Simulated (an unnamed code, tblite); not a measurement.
# The cluster Nb₂O₂+: spin states and exact exchange

Aim: set other spin states of the cluster Nb₂O₂+ against its doublet, on many levels of theory.

Computed with the unnamed code, Gaussian basis. Level: as each input shows.

The runs, in order: quartet, relaxed (GFN1-xTB, GFN2-xTB, PBE0-D4/def2-TZVP, PBE-D4/def2-TZVP, r2SCAN-D4/def2-TZVP, r2SCAN0-D4/def2-TZVP, PBE-QIDH/def2-TZVP, B2PLYP/def2-TZVP, LC-ωPBE/def2-TZVP, HF/def2-TZVP, CCSD(T)/def2-TZVP, RPA/def2-TZVP); the doublet's energies come from earlier runs.

3 further runs of the same task are left out: 3 set aside as unsound or not needed. Runs told in other sessions of the task aren't counted.

### Step 1. The structure

The geometry is that of the doublet, from an earlier relaxation (r2SCAN-D4/def2-TZVP). At that level it is the lowest of the isomers that a small search found.

4 atoms, charge 1, spin multiplicity 2.

Atoms are counted from 1 here; the program's logs count them from 0.

Bond lengths: Nb1–Nb2 2.569 Å, Nb1–O4 1.662 Å, Nb2–O3 1.662 Å. Angles: Nb2–Nb1–O4 96.4°, Nb1–Nb2–O3 96.5°.

Nb takes a core potential in the def2 sets. No spin-orbit coupling is included. The ion is computed in the gas phase, without counter-ions or solvent.

### Step 2. Relaxing the quartet

Contents of in.yaml:

```yaml
crystal:
  periodic: [false, false, false]
  atoms:
    - {symbol: Nb, position_ang: [-0.431993, -0.797936, -1.228215]}
    - {symbol: Nb, position_ang: [1.060773, 1.062691, -0.275273]}
    - {symbol: O, position_ang: [0.540424, 0.933037, 1.297368]}
    - {symbol: O, position_ang: [-1.169214, -1.197792, 0.206120]}
basis:
  gaussian: {orbitals: def2-TZVP}
total_charge: 1
magnetization: {spin_polarized: true, initial_magnetization: 3}
hamiltonian: {xc: r2scan, dispersion: d4}
scf: {lower_state_search: "off"}
output: {orbitals: {seedname: orbitals}}
relax: {f_tol: 0.02, max_steps: 100}
```

The run is started by

```sh
$ dft run in.yaml --threads 4 --pin off --events-out ev --progress --plain --max-ram 3916MiB
```

Output, shortened:

```text
Functional definition: r2SCAN
  name "r2SCAN"
  cite "Furness, Kaplan, Ning, Perdew & Sun, J. Phys. Chem. Lett. 11, 8208 (2020) doi:10.1021/acs.jpclett.0c02405"
  cite "Furness, Kaplan, Ning, Perdew & Sun, J. Phys. Chem. Lett. 11, 9248 (2020) doi:10.1021/acs.jpclett.0c03077"
  parent r2scan
[...]
938 factors; their error is unknown
[...]
mean field -7188.81852838 eV, -264.1842081616 hartree, gradient 4.1e-6 eV, S^2 3.777119; 0 other end points of the search recorded, 0 dependent functions left out
[...]
reference -7188.81855049 eV, -264.1842089742 hartree; 22, 19 occupied and 120, 123 virtual orbitals, 938 factors
relax step   1: F+E_penalty+E_count = -7188.84558023 eV  Δ(F+E_penalty+E_count) = +0.000e0 eV  max|allowed force component| = 2.414e0 eV/Å  Δτ_max = 0.0000 Å  (25 SCF iters, accepted)
[...]
relax step   4: F+E_penalty+E_count = -7189.28675447 eV  Δ(F+E_penalty+E_count) = -8.820e-3 eV  max|allowed force component| = 4.556e-2 eV/Å  Δτ_max = 0.0442 Å  (25 SCF iters, accepted)
[...]
relax step   5: F+E_penalty+E_count = -7189.28766266 eV  Δ(F+E_penalty+E_count) = -9.082e-4 eV  max|allowed force component| = 2.394e-3 eV/Å  Δτ_max = 0.0224 Å  (25 SCF iters, accepted)
Total energy: -7189.28768569 eV, -264.2014493748 hartree
Atom 0 at    -0.520644    -0.909638    -1.289265 Å, force    -0.002081    -0.002394    -0.000595 eV/Å
Atom 1 at     1.152709     1.175972    -0.221361 Å, force     0.001586     0.002208     0.001860 eV/Å
Atom 2 at     0.589344     0.995248     1.333107 Å, force    -0.000445    -0.000793    -0.001156 eV/Å
Atom 3 at    -1.221419    -1.261581     0.177519 Å, force     0.000940     0.000979    -0.000108 eV/Å
Dipole moment:     0.581246     0.244922    -1.389146 e Å
Checks for a lower state left out: stability, starts, cluster_reference, orbital_swaps, neighbouring_geometries, increment
```

Wall time 18 s (4 threads of Arm Neoverse V2, shared host).

Relaxation path:

```
step  energy from step 1 (eV)  largest force component (eV/Å)
   1                   0.0000                          2.4140
   2                  -0.3929                          0.8695
   3                  -0.4324                          0.2628
   4                  -0.4412                          0.0456
   5                  -0.4421                          0.0024
```

Distances of close pairs at the start and the end, largest changes first:

```
   bond  before (Å)  after (Å)  change (Å)
Nb1–Nb2       2.569      2.879      +0.311
 Nb1–O4       1.662      1.663      +0.002
 Nb2–O3       1.662      1.663      +0.002
```

### Step 3. Quartet, first pass, PBE0-D4/def2-SVP

start.molden holds the orbitals of an earlier run on this state, given as this run's starting guess.

Contents of in.yaml:

```yaml
crystal:
  periodic: [false, false, false]
  atoms:
    - {symbol: Nb, position_ang: [-0.520644, -0.909638, -1.289265]}
    - {symbol: Nb, position_ang: [1.152709, 1.175972, -0.221361]}
    - {symbol: O, position_ang: [0.589344, 0.995248, 1.333107]}
    - {symbol: O, position_ang: [-1.221419, -1.261581, 0.177519]}
basis:
  gaussian: {orbitals: def2-SVP, initial_orbitals: start.molden}
total_charge: 1
magnetization: {spin_polarized: true, initial_magnetization: 3}
hamiltonian: {xc: pbe0, dispersion: d4}
output: {orbitals: {seedname: orbitals}}
```

The command is unchanged.

Output, shortened:

```text
Functional definition: PBE0
  name "PBE0"
  cite "Adamo & Barone, J. Chem. Phys. 110, 6158 (1999) doi:10.1063/1.478522"
  cite "Perdew, Burke & Ernzerhof, Phys. Rev. Lett. 77, 3865 (1996) doi:10.1103/PhysRevLett.77.3865"
  parent pbe
[...]
911 factors; integrals over basis functions are off by at most 9.2e-4 eV
[...]
mean field -7178.50468582 eV, -263.8051814387 hartree, gradient 1.8e-5 eV, S^2 3.773484; 7 other end points of the search recorded, 0 dependent functions left out
reference -7178.50473366 eV, -263.8051831969 hartree; 22, 19 occupied and 68, 71 virtual orbitals, 911 factors
Total energy: -7178.62032859 eV, -263.8094312321 hartree
```

Run time: 5.5 s. Hardware: 4 threads of Arm Neoverse V2, shared host.

HOMO -10.68 eV, LUMO -8.00 eV (over both spins); ⟨S²⟩ 3.773 (pure: 3.75).

### Step 4. Quartet, GFN1-xTB

Tight binding, by tblite at 300 K electronic temperature and without a spin-polarisation term:

```python
tblite.interface.Calculator('GFN1-xTB', numbers, positions, charge=1, uhf=3).singlepoint()
```

Energy -349.2650 eV.

### Step 5. Quartet, GFN2-xTB

Tight binding, by tblite at 300 K electronic temperature and without a spin-polarisation term:

```python
tblite.interface.Calculator('GFN2-xTB', numbers, positions, charge=1, uhf=3).singlepoint()
```

Energy -306.2602 eV.

### Step 6. Quartet, PBE0-D4/def2-TZVP

Changes to in.yaml since step 3:

```diff
@@ -8,3 +8,3 @@
 basis:
-  gaussian: {orbitals: def2-SVP, initial_orbitals: start.molden}
+  gaussian: {orbitals: def2-TZVP, initial_orbitals: start.molden}
 total_charge: 1
@@ -12,2 +12,3 @@
 hamiltonian: {xc: pbe0, dispersion: d4}
+scf: {omitted_lower_state_checks: [starts]}
 output: {orbitals: {seedname: orbitals}}
```

The command is unchanged.

Output:

```text
Functional definition: PBE0
  name "PBE0"
  cite "Adamo & Barone, J. Chem. Phys. 110, 6158 (1999) doi:10.1063/1.478522"
  cite "Perdew, Burke & Ernzerhof, Phys. Rev. Lett. 77, 3865 (1996) doi:10.1103/PhysRevLett.77.3865"
  parent pbe
  parameter a = 0.25
  parameter kappa = 0.804
  parameter beta = 0.06672455060314922
  exchange = (1 - a)*pbe_x(kappa = kappa, mu = beta*pi^2/3) + a*exact_x
  correlation = pbe_c(beta = beta)
these checks for a lower state are left out or cut short: starts
1044 factors; their error is unknown
mean field evaluation 1: about -7182.1759 eV, gradient 9.1e1 eV
mean field evaluation 2: about -7184.1855 eV, gradient 1.9e0 eV
mean field evaluation 4: about -7184.2551 eV, gradient 1.3e-1 eV
mean field evaluation 8: about -7184.2552 eV, gradient 1.9e-5 eV
mean field -7184.25515742 eV, -264.0165073720 hartree, gradient 1.9e-5 eV, S^2 3.773788; 0 other end points of the search recorded, 0 dependent functions left out
reference -7184.25519603 eV, -264.0165087910 hartree; 22, 19 occupied and 120, 123 virtual orbitals, 1044 factors
Total energy: -7184.37079096 eV, -264.0207568262 hartree
Checks for a lower state left out: starts
```

Wall time 4.3 s (4 threads of Arm Neoverse V2, shared host).

Report: HOMO -10.65 eV, LUMO -7.96 eV (over both spins); ⟨S²⟩ 3.774 (pure: 3.75).

### Step 7. Quartet, PBE-D4/def2-TZVP

Changes to in.yaml since step 6:

```diff
@@ -11,3 +11,3 @@
 magnetization: {spin_polarized: true, initial_magnetization: 3}
-hamiltonian: {xc: pbe0, dispersion: d4}
+hamiltonian: {xc: pbe, dispersion: d4}
 scf: {omitted_lower_state_checks: [starts]}
```

Launched as before.

Output:

```text
Functional definition: PBE
  name "PBE"
  cite "Perdew, Burke & Ernzerhof, Phys. Rev. Lett. 77, 3865 (1996) doi:10.1103/PhysRevLett.77.3865"
  parent pbe
  parameter kappa = 0.804
  parameter beta = 0.06672455060314922
  exchange = pbe_x(kappa = kappa, mu = beta*pi^2/3)
  correlation = pbe_c(beta = beta)
these checks for a lower state are left out or cut short: starts
938 factors; their error is unknown
mean field evaluation 1: about -7186.9861 eV, gradient 6.1e0 eV
mean field evaluation 2: about -7187.1484 eV, gradient 2.3e-1 eV
mean field evaluation 4: about -7187.1491 eV, gradient 4.0e-2 eV
mean field evaluation 8: about -7187.1491 eV, gradient 2.2e-5 eV
mean field -7187.14906395 eV, -264.1228564755 hartree, gradient 6.2e-6 eV, S^2 3.765479; 0 other end points of the search recorded, 0 dependent functions left out
reference -7187.14911785 eV, -264.1228584563 hartree; 22, 19 occupied and 120, 123 virtual orbitals, 938 factors
Total energy: -7187.28438015 eV, -264.1278292543 hartree
Checks for a lower state left out: starts
```

It took 2.9 s on 4 threads of Arm Neoverse V2, shared host.

Report: HOMO -9.36 eV, LUMO -9.14 eV (over both spins); ⟨S²⟩ 3.765 (pure: 3.75).

### Step 8. Quartet, r2SCAN-D4/def2-TZVP

Changes to in.yaml since step 7:

```diff
@@ -11,3 +11,3 @@
 magnetization: {spin_polarized: true, initial_magnetization: 3}
-hamiltonian: {xc: pbe, dispersion: d4}
+hamiltonian: {xc: r2scan, dispersion: d4}
 scf: {omitted_lower_state_checks: [starts]}
```

Same command.

Output:

```text
Functional definition: r2SCAN
  name "r2SCAN"
  cite "Furness, Kaplan, Ning, Perdew & Sun, J. Phys. Chem. Lett. 11, 8208 (2020) doi:10.1021/acs.jpclett.0c02405"
  cite "Furness, Kaplan, Ning, Perdew & Sun, J. Phys. Chem. Lett. 11, 9248 (2020) doi:10.1021/acs.jpclett.0c03077"
  parent r2scan
  parameter k0 = 0.174
  parameter k1 = 0.065
  parameter a1 = 4.9479
  exchange = r2scan_x(k0 = k0, k1 = k1, a1 = a1)
  correlation = r2scan_c
these checks for a lower state are left out or cut short: starts
938 factors; their error is unknown
mean field evaluation 1: about -7189.1850 eV, gradient 3.4e0 eV
mean field evaluation 2: about -7189.2647 eV, gradient 1.4e-1 eV
mean field evaluation 4: about -7189.2608 eV, gradient 6.2e-3 eV
mean field evaluation 8: about -7189.2608 eV, gradient 4.0e-5 eV
mean field -7189.26078453 eV, -264.2004607756 hartree, gradient 2.8e-6 eV, S^2 3.777701; 0 other end points of the search recorded, 0 dependent functions left out
reference -7189.26080756 eV, -264.2004616218 hartree; 22, 19 occupied and 120, 123 virtual orbitals, 938 factors
Total energy: -7189.28768569 eV, -264.2014493749 hartree
Checks for a lower state left out: starts
```

Wall time 7 s (4 threads of Arm Neoverse V2, shared host).

Report: HOMO -9.67 eV, LUMO -8.67 eV (over both spins); ⟨S²⟩ 3.778 (pure: 3.75).

### Step 9. Quartet, r2SCAN0-D4/def2-TZVP

Changes to in.yaml since step 8:

```diff
@@ -11,3 +11,3 @@
 magnetization: {spin_polarized: true, initial_magnetization: 3}
-hamiltonian: {xc: r2scan, dispersion: d4}
+hamiltonian: {xc: {name: r2SCAN0}, dispersion: d4}
 scf: {omitted_lower_state_checks: [starts]}
```

Launched as before.

Output, shortened:

```text
Functional definition: r2SCAN0
  name "r2SCAN0"
  cite "Bursch, Neugebauer, Ehlert & Grimme, J. Chem. Phys. 156, 134105 (2022) doi:10.1063/5.0086040"
  cite "Furness, Kaplan, Ning, Perdew & Sun, J. Phys. Chem. Lett. 11, 8208 (2020) doi:10.1021/acs.jpclett.0c02405"
  cite "Furness, Kaplan, Ning, Perdew & Sun, J. Phys. Chem. Lett. 11, 9248 (2020) doi:10.1021/acs.jpclett.0c03077"
  parent r2scan
[...]
1044 factors; their error is unknown
[...]
mean field -7185.42896315 eV, -264.0596439370 hartree, gradient 2.0e-5 eV, S^2 3.786356; 0 other end points of the search recorded, 0 dependent functions left out
reference -7185.42898087 eV, -264.0596445884 hartree; 22, 19 occupied and 120, 123 virtual orbitals, 1044 factors
Total energy: -7185.46377549 eV, -264.0609232670 hartree
Checks for a lower state left out: starts
```

Wall time 16 s (4 threads of Arm Neoverse V2, shared host); peak memory 0.62 GiB.

From the report: HOMO -10.93 eV, LUMO -7.85 eV (over both spins); ⟨S²⟩ 3.786 (pure: 3.75).

(Continued in part 2 of 2.)
